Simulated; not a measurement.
ScCu (CsCl type, Pm-3m), DFT-PBE with PAW potentials, all energies at zero smearing, with the estimated change up to a 700 eV cutoff added, with one set of potentials and settings (totals compare only within such a set). Cell of 2 atoms (1 Sc, 1 Cu): -8761.554 eV.

```
element                reference phase  E (eV/atom)
-------  -----------------------------  -----------
Sc       P6_3/mmc, 2 atoms in the cell   -2135.8097
Cu          Fm-3m, 1 atoms in the cell   -6625.1757
```

Formation energy per atom, worked out: (-8761.554 − 1×(-2135.8097) − 1×(-6625.1757))/2 = -0.284 eV/atom (-27 kJ per mol of atoms), at 0 K, without zero-point energy or fitted corrections.

Measured, for comparison: ΔH_f (eV/atom) -0.22 [room temperature; 298 K; as given in Amanda Wang, Ryan Kingsbury, Matthew McDermott et al., Scientific Reports (2021), doi:10.1038/s41598-021-94550-5] against -0.28. The calculation is for a static lattice.

The first step of the workflow began from a Materials Project structure, measured or hypothetical; the Crystallography Open Database files this formula in space group No. 221, but the cells were not matched. Its standing as an ambient phase is unchecked. The cell was relaxed with PBE under the symmetry of its start; whether a distortion lowers the energy is not shown. No spin polarisation was allowed. The references are the lowest solids computed at this level, not always the standard phases.

Potentials: the later of the program's two PAW sets.
